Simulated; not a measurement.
# C2H2OS: single points with varied inputs

Aim: run C2H2OS under a spread of inputs, and see what each costs and gives.

Program: an electronic-structure code, Gaussian basis. Level of theory: the settings change from run to run. These are calculated values, not measurements.

## Step 1: The molecule

The structure was relaxed beforehand with PBE0-D4 in a triple-zeta def2 set.

6 atoms, charge 0, spin multiplicity 1.

Atoms are counted from 1 here; the program's logs count them from 0.

Bond lengths: O1–C2 1.314 Å, O1–H5 0.966 Å, C2–C3 1.281 Å, C2–S4 1.770 Å, C3–S4 1.886 Å, C3–H6 1.071 Å. Angles: C2–O1–H5 109.3°, O1–C2–C3 151.3°, O1–C2–S4 134.2°, C3–C2–S4 74.5°, C2–C3–S4 64.7°, C2–C3–H6 157.0°, S4–C3–H6 138.3°, C2–S4–C3 40.9°.

## Step 2: r2SCANh/6-31G*

This run has the search for lower states set to off.

File in.yaml:

```yaml
crystal:
  periodic: [false, false, false]
  atoms:
    - {symbol: O, position_ang: [-0.562308, 0.491108, -1.347950]}
    - {symbol: C, position_ang: [-0.080975, -0.157049, -0.311547]}
    - {symbol: C, position_ang: [0.362441, -0.184269, 0.889872]}
    - {symbol: S, position_ang: [0.305957, -1.853231, 0.012912]}
    - {symbol: H, position_ang: [-0.632337, 1.430380, -1.133634]}
    - {symbol: H, position_ang: [0.649321, 0.209061, 1.844148]}
basis:
  gaussian: {orbitals: "6-31G*"}
hamiltonian: {xc: {name: r2SCANh}}
scf: {lower_state_search: off}
output: {forces: true}
```

On the command line:

```bash
> dft run in.yaml --threads 2 --pin off --events-out ev --progress --plain --max-ram 4352MiB
```

Output, shortened:

```text
Functional definition: r2SCANh
  name "r2SCANh"
  cite "Bursch, Neugebauer, Ehlert & Grimme, J. Chem. Phys. 156, 134105 (2022) doi:10.1063/5.0086040"
  cite "Furness, Kaplan, Ning, Perdew & Sun, J. Phys. Chem. Lett. 11, 8208 (2020) doi:10.1021/acs.jpclett.0c02405"
  cite "Furness, Kaplan, Ning, Perdew & Sun, J. Phys. Chem. Lett. 11, 9248 (2020) doi:10.1021/acs.jpclett.0c03077"
  parent r2scan
[...]
646 factors; integrals over basis functions are off by at most 9.8e-4 eV
[...]
mean field -14981.80933893 eV, -550.5713381705 hartree, gradient 1.2e-6 eV, S^2 0.000000; 0 other end points of the search recorded, 0 dependent functions left out
[...]
reference -14981.80934471 eV, -550.5713383829 hartree; 19, 19 occupied and 49, 49 virtual orbitals, 646 factors
Total energy: -14981.80934471 eV, -550.5713383829 hartree
Atom 0 at    -0.562308     0.491108    -1.347950 Å, force    -0.140790    -0.127531    -0.440595 eV/Å
Atom 1 at    -0.080975    -0.157049    -0.311547 Å, force    -0.042228     0.239445    -0.011505 eV/Å
Atom 2 at     0.362441    -0.184269     0.889872 Å, force     0.085267     0.237843     0.335665 eV/Å
Atom 3 at     0.305957    -1.853231     0.012912 Å, force     0.058432    -0.552097    -0.078981 eV/Å
Atom 4 at    -0.632337     1.430380    -1.133634 Å, force     0.005138     0.213012     0.106338 eV/Å
Atom 5 at     0.649321     0.209061     1.844148 Å, force     0.034180    -0.010671     0.089078 eV/Å
Dipole moment:    -0.068748     0.772454     0.145765 e Å
Checks for a lower state left out: stability, starts, cluster_reference, orbital_swaps, neighbouring_geometries, increment
```

Wall time 1.6 s (2 threads of Arm Neoverse V1, shared host).

Largest force 0.561 eV/Å, dipole 3.79 D.

## Step 3: B3LYP5/def2-SVP

This run has multiplicity 3, relativity set to scalar, the search for lower states set to light.

in.yaml: that of step 2 with these lines changed.

```diff
@@ -10,5 +10,5 @@
 basis:
-  gaussian: {orbitals: "6-31G*"}
-hamiltonian: {xc: {name: r2SCANh}}
-scf: {lower_state_search: off}
-output: {forces: true}
+  gaussian: {orbitals: def2-SVP}
+magnetization: {spin_polarized: true, initial_magnetization: 2}
+hamiltonian: {xc: {name: B3LYP5}, pseudopotentials: {relativity: scalar}}
+scf: {lower_state_search: light}
```

Same command.

Output, shortened:

```text
Functional definition: B3LYP5
  name "B3LYP5"
  cite "Stephens, Devlin, Chabalowski & Frisch, J. Phys. Chem. 98, 11623 (1994) doi:10.1021/j100096a001"
  cite "Becke, Phys. Rev. A 38, 3098 (1988) doi:10.1103/PhysRevA.38.3098"
  cite "Lee, Yang & Parr, Phys. Rev. B 37, 785 (1988) doi:10.1103/PhysRevB.37.785"
  cite "Vosko, Wilk & Nusair, Can. J. Phys. 58, 1200 (1980) doi:10.1139/p80-159"
[...]
683 factors; integrals over basis functions are off by at most 1.4e-3 eV
[...]
mean field -15001.29507081 eV, -551.2874256093 hartree, gradient 3.5e-5 eV, S^2 2.008528; 2 other end points of the search recorded, 0 dependent functions left out
reference -15001.29524198 eV, -551.2874318996 hartree; 20, 18 occupied and 50, 52 virtual orbitals, 683 factors
Total energy: -15001.29524198 eV, -551.2874318996 hartree
Relativity: scalar
```

Wall time 2.4 s (2 threads of Arm Neoverse V1, shared host).

⟨S²⟩ 2.009.

## Step 4: B97M-V/6-31G*

Set apart from the defaults: charge -1, multiplicity 2, restricted open-shell orbitals, atoms shaken by 0.03 Å, high accuracy.

File in.yaml:

```yaml
crystal:
  periodic: [false, false, false]
  atoms:
    - {symbol: O, position_ang: [-0.537694, 0.455021, -1.349650]}
    - {symbol: C, position_ang: [-0.028993, -0.164439, -0.281214]}
    - {symbol: C, position_ang: [0.361049, -0.183674, 0.900336]}
    - {symbol: S, position_ang: [0.323876, -1.893874, -0.008951]}
    - {symbol: H, position_ang: [-0.609154, 1.464693, -1.126601]}
    - {symbol: H, position_ang: [0.625250, 0.194048, 1.836016]}
basis:
  gaussian: {orbitals: "6-31G*"}
total_charge: -1
magnetization: {spin_polarized: false, initial_magnetization: 1}
hamiltonian: {xc: {name: B97M-V}}
accuracy: high
output: {forces: true}
```

Same command.

Output, shortened:

```text
Functional definition: B97M-V
  name "B97M-V"
  cite "Mardirossian & Head-Gordon, J. Chem. Phys. 142, 074111 (2015) doi:10.1063/1.4907719"
  cite "Becke, J. Chem. Phys. 107, 8554 (1997) doi:10.1063/1.475007"
  cite "Vydrov & Van Voorhis, J. Chem. Phys. 133, 244103 (2010) doi:10.1063/1.3521275"
  # Of w^i u^j: cxij and so on, Table III.
[...]
  gx(w, u) = cx00 + cx01*u + cx02*u^2 + (cx10 + cx11*u)*w
  gss(w, u) = css00 + css02*u^2 + css10*w + (css32*w^3 + css42*w^4)*u^2
  gos(w, u) = cos00 + cos01*u + cos03*u^3 + cos10*w + cos32*w^3*u^2
[...]
      + integral(e_c_pw_mod_opposite_spin*gos(b97_w_opposite, b97_u_opposite)) + vv10(b, c)
1437 factors; integrals over basis functions are off by at most 3.5e-9 eV
[...]
mean field -14980.00904086 eV, -550.5051784369 hartree, gradient 4.3e-8 eV, S^2 0.750000; 3 other end points of the search recorded, 0 dependent functions left out
[...]
reference -14980.00904457 eV, -550.5051785731 hartree; 20, 19 occupied and 48, 49 virtual orbitals, 1437 factors
Total energy: -14980.00904457 eV, -550.5051785731 hartree
Atom 0 at    -0.537694     0.455021    -1.349650 Å, force     0.105084     0.387969     0.163213 eV/Å
Atom 1 at    -0.028993    -0.164439    -0.281214 Å, force    -1.160431    -0.958334    -3.585064 eV/Å
Atom 2 at     0.361049    -0.183674     0.900336 Å, force     0.950855     1.989292     3.511826 eV/Å
Atom 3 at     0.323876    -1.893874    -0.008951 Å, force     0.000006    -2.802432    -1.301081 eV/Å
Atom 4 at    -0.609154     1.464693    -1.126601 Å, force    -0.102081     0.437670     0.068960 eV/Å
Atom 5 at     0.625250     0.194048     1.836016 Å, force     0.206566     0.945835     1.142146 eV/Å
Dipole moment:    -0.022246     0.463017     0.135033 e Å
```

It took 41 s on 2 threads of Arm Neoverse V1, shared host; peak memory 0.64 GiB.

Largest force 4.147 eV/Å.

## Step 5: BLYP/aug-cc-pVTZ

Options: finite nuclei, D3(BJ) dispersion, high accuracy.

File in.yaml:

```yaml
crystal:
  periodic: [false, false, false]
  atoms:
    - {symbol: O, position_ang: [-0.562308, 0.491108, -1.347950]}
    - {symbol: C, position_ang: [-0.080975, -0.157049, -0.311547]}
    - {symbol: C, position_ang: [0.362441, -0.184269, 0.889872]}
    - {symbol: S, position_ang: [0.305957, -1.853231, 0.012912]}
    - {symbol: H, position_ang: [-0.632337, 1.430380, -1.133634]}
    - {symbol: H, position_ang: [0.649321, 0.209061, 1.844148]}
basis:
  gaussian: {orbitals: aug-cc-pVTZ, nuclear_model: gaussian}
hamiltonian: {xc: {name: BLYP}, dispersion: d3bj}
accuracy: high
```

Same command.

Output:

```text
Functional definition: BLYP
  name "BLYP"
  cite "Becke, Phys. Rev. A 38, 3098 (1988) doi:10.1103/PhysRevA.38.3098"
  cite "Lee, Yang & Parr, Phys. Rev. B 37, 785 (1988) doi:10.1103/PhysRevB.37.785"
  parameter beta = 0.0042
  parameter a = 0.04918
  parameter b = 0.132
  parameter c = 0.2533
  parameter d = 0.349
  exchange = b88_x(beta = beta)
  correlation = lyp_c(a = a, b = b, c = c, d = d)
3466 factors; integrals over basis functions are off by at most 3.4e-9 eV
mean field evaluation 1: about -14972.9902 eV, gradient 8.1e1 eV
mean field evaluation 2: about -14892.6181 eV, gradient 1.6e2 eV
mean field evaluation 4: about -14984.6325 eV, gradient 3.2e1 eV
mean field evaluation 8: about -14987.0098 eV, gradient 9.3e-1 eV
mean field evaluation 16: about -14987.0117 eV, gradient 1.4e-4 eV
mean field -14987.01173423 eV, -550.7625226715 hartree, gradient 3.9e-8 eV, S^2 0.000000; 0 other end points of the search recorded, 0 dependent functions left out
reference -14987.01178608 eV, -550.7625245768 hartree; 19, 19 occupied and 215, 215 virtual orbitals, 3466 factors
Total energy: -14987.26353630 eV, -550.7717762271 hartree
```

It took 21 s on 2 threads of Arm Neoverse V1, shared host; peak memory 1.3 GiB.

## Step 6: r2SCAN/def2-SVP

Set apart from the defaults: atoms shaken by 0.15 Å, D4 dispersion.

File in.yaml:

```yaml
crystal:
  periodic: [false, false, false]
  atoms:
    - {symbol: O, position_ang: [-0.702849, 0.337930, -1.254984]}
    - {symbol: C, position_ang: [-0.264950, -0.139736, -0.321200]}
    - {symbol: C, position_ang: [0.372861, -0.032953, 1.018006]}
    - {symbol: S, position_ang: [0.294596, -1.862055, 0.081590]}
    - {symbol: H, position_ang: [-0.807026, 1.181481, -0.962249]}
    - {symbol: H, position_ang: [0.544815, 0.162101, 1.761267]}
basis:
  gaussian: {orbitals: def2-SVP}
hamiltonian: {xc: {name: r2SCAN}, dispersion: d4}
output: {forces: true}
```

The command is unchanged.

Output, shortened:

```text
Functional definition: r2SCAN
  name "r2SCAN"
  cite "Furness, Kaplan, Ning, Perdew & Sun, J. Phys. Chem. Lett. 11, 8208 (2020) doi:10.1021/acs.jpclett.0c02405"
  cite "Furness, Kaplan, Ning, Perdew & Sun, J. Phys. Chem. Lett. 11, 9248 (2020) doi:10.1021/acs.jpclett.0c03077"
  parent r2scan
[...]
780 factors; their error is unknown
[...]
mean field -14970.71418223 eV, -550.1635986825 hartree, gradient 9.3e-6 eV, S^2 0.000000; 0 other end points of the search recorded, 0 dependent functions left out
[...]
reference -14970.71418852 eV, -550.1635989136 hartree; 19, 19 occupied and 51, 51 virtual orbitals, 780 factors
Total energy: -14970.74056652 eV, -550.1645682871 hartree
Atom 0 at    -0.702849     0.337930    -1.254984 Å, force    -5.167180     2.884687   -12.318719 eV/Å
Atom 1 at    -0.264950    -0.139736    -0.321200 Å, force    10.145032    -9.334622    19.314047 eV/Å
Atom 2 at     0.372861    -0.032953     1.018006 Å, force    -9.174898    -8.177405   -33.632700 eV/Å
Atom 3 at     0.294596    -1.862055     0.081590 Å, force    -0.419924     1.959849     0.093142 eV/Å
Atom 4 at    -0.807026     1.181481    -0.962249 Å, force    -1.274747     5.552445     0.025493 eV/Å
Atom 5 at     0.544815     0.162101     1.761267 Å, force     5.891717     7.115047    26.518737 eV/Å
Dipole moment:    -0.313394     0.748366    -0.198480 e Å
```

Wall time 2.1 s (2 threads of Arm Neoverse V1, shared host).

Largest force 35.808 eV/Å, dipole 4.01 D.

## Step 7: PBE/cc-pVTZ

Options: atoms shaken by 0.03 Å, a point charge of 2.00 e beside it.

File in.yaml:

```yaml
crystal:
  periodic: [false, false, false]
  atoms:
    - {symbol: O, position_ang: [-0.542292, 0.488877, -1.356956]}
    - {symbol: C, position_ang: [-0.066146, -0.112511, -0.301763]}
    - {symbol: C, position_ang: [0.426860, -0.173763, 0.861236]}
    - {symbol: S, position_ang: [0.336936, -1.894855, -0.029680]}
    - {symbol: H, position_ang: [-0.637012, 1.451579, -1.121849]}
    - {symbol: H, position_ang: [0.636746, 0.219640, 1.813432]}
basis:
  gaussian: {orbitals: cc-pVTZ, point_charges: [{charge: 2.00, position_ang: [3.223, 0.945, 0.454]}]}
hamiltonian: {xc: {name: PBE}}
output: {forces: true}
```

Launched as before.

Output, shortened:

```text
Functional definition: PBE
  name "PBE"
  cite "Perdew, Burke & Ernzerhof, Phys. Rev. Lett. 77, 3865 (1996) doi:10.1103/PhysRevLett.77.3865"
  parent pbe
[...]
883 factors; their error is unknown
[...]
mean field -14979.98200121 eV, -550.5041847478 hartree, gradient 4.0e-5 eV, S^2 0.000000; 0 other end points of the search recorded, 0 dependent functions left out
[...]
reference -14979.98203076 eV, -550.5041858341 hartree; 19, 19 occupied and 133, 133 virtual orbitals, 883 factors
Total energy: -14979.98203076 eV, -550.5041858341 hartree
Atom 0 at    -0.542292     0.488877    -1.356956 Å, force     0.118075     0.858666     0.832034 eV/Å
Atom 1 at    -0.066146    -0.112511    -0.301763 Å, force    -1.288681    -1.562663    -3.868039 eV/Å
Atom 2 at     0.426860    -0.173763     0.861236 Å, force     4.291198     0.639697     2.041544 eV/Å
Atom 3 at     0.336936    -1.894855    -0.029680 Å, force    -0.172236     1.289114     0.021925 eV/Å
Atom 4 at    -0.637012     1.451579    -1.121849 Å, force    -0.433313    -0.379062    -0.492379 eV/Å
Atom 5 at     0.636746     0.219640     1.813432 Å, force    -0.613581     0.246668     1.267819 eV/Å
Dipole moment:    -0.802907     0.271357    -0.210303 e Å
```

Run time: 1.9 s. Hardware: 2 threads of Arm Neoverse V1, shared host.

Largest force 4.795 eV/Å, dipole 4.19 D.

## Step 8: wB97M-V/6-31++G**

Set apart from the defaults: unrestricted orbitals, high accuracy, the search for lower states set to light.

File in.yaml:

```yaml
crystal:
  periodic: [false, false, false]
  atoms:
    - {symbol: O, position_ang: [-0.562308, 0.491108, -1.347950]}
    - {symbol: C, position_ang: [-0.080975, -0.157049, -0.311547]}
    - {symbol: C, position_ang: [0.362441, -0.184269, 0.889872]}
    - {symbol: S, position_ang: [0.305957, -1.853231, 0.012912]}
    - {symbol: H, position_ang: [-0.632337, 1.430380, -1.133634]}
    - {symbol: H, position_ang: [0.649321, 0.209061, 1.844148]}
basis:
  gaussian: {orbitals: "6-31++G**"}
magnetization: {spin_polarized: true, initial_magnetization: 0}
hamiltonian: {xc: {name: wB97M-V}}
accuracy: high
scf: {lower_state_search: light}
```

The command is unchanged.

Output, shortened:

```text
Functional definition: wB97M-V
  name "wB97M-V"
  cite "Mardirossian & Head-Gordon, J. Chem. Phys. 144, 214110 (2016) doi:10.1063/1.4952647"
  cite "Becke, J. Chem. Phys. 107, 8554 (1997) doi:10.1063/1.475007"
  cite "Vydrov & Van Voorhis, J. Chem. Phys. 133, 244103 (2010) doi:10.1063/1.3521275"
  # Of w^i u^j: cxij and so on, Table III.
[...]
  gx(w, u) = 1 - cx + cx01*u + cx10*w
  gss(w, u) = css00 + css04*u^4 + css10*w + css20*w^2 + css43*w^4*u^3
  gos(w, u) = cos00 + cos10*w + (cos20 + cos21*u)*w^2 + (cos60 + cos61*u)*w^6
[...]
      + integral(e_c_pw_mod_opposite_spin*gos(b97_w_opposite, b97_u_opposite)) + vv10(b, c)
1834 factors; integrals over basis functions are off by at most 3.6e-9 eV
382 factors; integrals over basis functions are off by at most 2.5e-9 eV
[...]
mean field -14983.68925417 eV, -550.6404237813 hartree, gradient 8.1e-8 eV, S^2 0.000000; 0 other end points of the search recorded, 0 dependent functions left out
reference -14983.68925920 eV, -550.6404239664 hartree; 19, 19 occupied and 73, 73 virtual orbitals, 1834 factors
Total energy: -14983.68925920 eV, -550.6404239664 hartree
```

Wall time 49 s (2 threads of Arm Neoverse V1, shared host); peak memory 0.93 GiB.

⟨S²⟩ 0.000.

## Step 9: PBEsol/aug-cc-pVTZ

Set apart from the defaults: charge +1, multiplicity 2, atoms shaken by 0.15 Å.

File in.yaml:

```yaml
crystal:
  periodic: [false, false, false]
  atoms:
    - {symbol: O, position_ang: [-0.682654, 0.183557, -1.253685]}
    - {symbol: C, position_ang: [0.011522, -0.396120, -0.161027]}
    - {symbol: C, position_ang: [0.163298, -0.083335, 0.906184]}
    - {symbol: S, position_ang: [0.040785, -1.445869, 0.007917]}
    - {symbol: H, position_ang: [-0.750811, 1.358663, -1.071498]}
    - {symbol: H, position_ang: [0.797666, 0.187507, 1.665037]}
basis:
  gaussian: {orbitals: aug-cc-pVTZ}
total_charge: 1
magnetization: {spin_polarized: true, initial_magnetization: 1}
hamiltonian: {xc: {name: PBEsol}}
```

The command is unchanged.

Output:

```text
Functional definition: PBEsol
  name "PBEsol"
  cite "Perdew et al., Phys. Rev. Lett. 100, 136406 (2008) doi:10.1103/PhysRevLett.100.136406"
  cite "Perdew, Burke & Ernzerhof, Phys. Rev. Lett. 77, 3865 (1996) doi:10.1103/PhysRevLett.77.3865"
  parent pbesol
  exchange = pbesol_x
  correlation = pbesol_c
1078 factors; their error is unknown
mean field evaluation 1: about -14878.0620 eV, gradient 9.6e1 eV
mean field evaluation 2: about -14683.1267 eV, gradient 2.0e2 eV
mean field evaluation 4: about -14890.6123 eV, gradient 7.1e1 eV
mean field evaluation 8: about -14914.0609 eV, gradient 1.2e0 eV
mean field evaluation 16: about -14914.0315 eV, gradient 2.9e-3 eV
mean field -14914.03150285 eV, -548.0805486362 hartree, gradient 1.8e-5 eV, S^2 0.755772; 0 other end points of the search recorded, 0 dependent functions left out
reference -14914.03154925 eV, -548.0805503412 hartree; 19, 18 occupied and 215, 216 virtual orbitals, 1078 factors
Total energy: -14914.03154925 eV, -548.0805503412 hartree
```

It took 7 s on 2 threads of Arm Neoverse V1, shared host; peak memory 0.34 GiB.

⟨S²⟩ 0.756.

## Step 10: CAM-B3LYP/cc-pVDZ

Set apart from the defaults: multiplicity 3, a grid of angular degree 47, relativity set to none, the search for lower states set to light.

File in.yaml:

```yaml
crystal:
  periodic: [false, false, false]
  atoms:
    - {symbol: O, position_ang: [-0.562308, 0.491108, -1.347950]}
    - {symbol: C, position_ang: [-0.080975, -0.157049, -0.311547]}
    - {symbol: C, position_ang: [0.362441, -0.184269, 0.889872]}
    - {symbol: S, position_ang: [0.305957, -1.853231, 0.012912]}
    - {symbol: H, position_ang: [-0.632337, 1.430380, -1.133634]}
    - {symbol: H, position_ang: [0.649321, 0.209061, 1.844148]}
basis:
  gaussian: {orbitals: cc-pVDZ, final_grid: {core_spheres: 20, valence_spheres: 16, degree: 47}}
magnetization: {spin_polarized: true, initial_magnetization: 2}
hamiltonian: {xc: {name: CAM-B3LYP}, pseudopotentials: {relativity: none}}
scf: {lower_state_search: light}
output: {forces: true}
```

The command is unchanged.

Output, shortened:

```text
Functional definition: CAM-B3LYP
  name "CAM-B3LYP"
  cite "Yanai, Tew & Handy, Chem. Phys. Lett. 393, 51 (2004) doi:10.1016/j.cplett.2004.06.011"
  cite "Iikura, Tsuneda, Yanai & Hirao, J. Chem. Phys. 115, 3540 (2001) doi:10.1063/1.1383587"
  cite "Becke, Phys. Rev. A 38, 3098 (1988) doi:10.1103/PhysRevA.38.3098"
  cite "Lee, Yang & Parr, Phys. Rev. B 37, 785 (1988) doi:10.1103/PhysRevB.37.785"
  cite "Vosko, Wilk & Nusair, Can. J. Phys. 58, 1200 (1980) doi:10.1139/p80-159"
[...]
  # Exact exchange under (alpha + beta erf(omega r))/r, Becke's under what is left of 1/r.
[...]
671 factors; integrals over basis functions are off by at most 1.3e-3 eV
216 factors; integrals over basis functions are off by at most 8.0e-6 eV
[...]
mean field -14981.55161819 eV, -550.5618671080 hartree, gradient 3.7e-5 eV, S^2 2.011301; 2 other end points of the search recorded, 0 dependent functions left out
[...]
reference -14981.55171532 eV, -550.5618706775 hartree; 20, 18 occupied and 50, 52 virtual orbitals, 671 factors
Total energy: -14981.55171532 eV, -550.5618706775 hartree
Atom 0 at    -0.562308     0.491108    -1.347950 Å, force    -0.073812     0.124943    -0.149643 eV/Å
Atom 1 at    -0.080975    -0.157049    -0.311547 Å, force    -0.634753    -2.373586    -2.759615 eV/Å
Atom 2 at     0.362441    -0.184269     0.889872 Å, force     1.295192     2.706735     4.713528 eV/Å
Atom 3 at     0.305957    -1.853231     0.012912 Å, force    -0.495035    -2.277081    -2.340359 eV/Å
Atom 4 at    -0.632337     1.430380    -1.133634 Å, force    -0.060828     0.732365     0.150110 eV/Å
Atom 5 at     0.649321     0.209061     1.844148 Å, force    -0.030764     1.086624     0.385979 eV/Å
Dipole moment:    -0.047829     0.539445     0.102238 e Å
```

It took 5 s on 2 threads of Arm Neoverse V1, shared host.

Largest force 5.588 eV/Å, dipole 2.65 D, ⟨S²⟩ 2.011.

## Step 11: All runs side by side

| level | charge | multiplicity | geometry | functions | energy (eV) | time |
| --- | --- | --- | --- | --- | --- | --- |
| r2SCANh/6-31G* | 0 | 1 | relaxed | 68 | -14981.809 | 1.6 s |
| B3LYP5/def2-SVP | 0 | 3 | relaxed | 70 | -15001.295 | 2.4 s |
| B97M-V/6-31G* | -1 | 2 | shaken | 68 | -14980.009 | 41 s |
| BLYP/aug-cc-pVTZ | 0 | 1 | relaxed | 234 | -14987.264 | 21 s |
| r2SCAN/def2-SVP | 0 | 1 | shaken | 70 | -14970.741 | 2.1 s |
| PBE/cc-pVTZ | 0 | 1 | shaken, point charge | 152 | -14979.982 | 1.9 s |
| wB97M-V/6-31++G** | 0 | 1 | relaxed | 92 | -14983.689 | 49 s |
| PBEsol/aug-cc-pVTZ | 1 | 2 | shaken | 234 | -14914.032 | 7 s |
| CAM-B3LYP/cc-pVDZ | 0 | 3 | relaxed | 70 | -14981.552 | 5 s |

## Step 12: Summary of results

```
                                         quantity                    value
                                             runs                        9
                                         quickest    r2SCANh/6-31G*, 1.6 s
                                          slowest  wB97M-V/6-31++G**, 49 s
spread of total energies, same state and geometry                   5.5 eV
```

What this shows: wB97M-V/6-31++G** took 30 times as long as r2SCANh/6-31G*. The jobs differ in tasks and options as well as level. The totals spread over 5 eV; they can't be compared across methods or bases. At the PBE0-D4/def2-TZVP geometry and in the same state, runs without warnings or point charges leave forces up to 0.56 eV/Å (r2SCANh/6-31G*), against 35.8 eV/Å where the atoms were moved.
